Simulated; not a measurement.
# How well does each level of theory give the direct gap at Γ of rock-salt ScN?

Reference value: 3.75 eV (measured, temperature not stated, not corrected to a static lattice, the direct gap of about 2.15 eV also quoted for ScN is the one at X, not at Γ; as tabulated in Mu et al. (2021), arXiv:2105.07323).

Q: What do BLYP, RPBE, rVV10, r²SCAN-D4, B3LYP (VWN-RPA form), HSE06, LC-ωPBE, PBE0-D3(BJ), Hartree–Fock give, and how far is each from the reference?

A: 
| level (code) | value (eV) | cell (Å³/atom) | difference (eV) |
|---|---|---|---|
| BLYP | 2.40 | 11.40 | -1.35 |
| RPBE | 2.48 | 11.40 | -1.27 |
| rVV10 | 2.37 | 11.62 | -1.38 |
| r²SCAN-D4 | 2.83 | 11.27 | -0.92 |
| B3LYP (VWN-RPA form) | 4.00 | 11.40 | +0.25 |
| HSE06 | 3.74 | 11.40 | -0.01 |
| LC-ωPBE | 8.79 | 11.23 | +5.04 |
| PBE0-D3(BJ) | 4.50 | 11.00 | +0.75 |
| Hartree–Fock | 11.72 | 11.40 | +7.97 |

The levels aren't ranked against this reference, since their cells differ.

Density-functional gaps are differences of (generalised) Kohn–Sham levels of a static lattice; semilocal ones lie below quasiparticle gaps as a rule. Measured gaps hold zero-point and thermal shifts unless a correction is named.  Values are at the measured cell; rVV10 at the level's own relaxed cell; r²SCAN-D4 at the level's own relaxed cell; LC-ωPBE at the level's own equilibrium cell; PBE0-D3(BJ) at the level's own relaxed cell. Cutoffs and k meshes differ between the levels. The program's density-functional and Hartree–Fock values are scalar-relativistic unless marked +SOC, with PAW data made under PBE.

Differences are worked out from the printed values.

The program is a code for electronic structure.
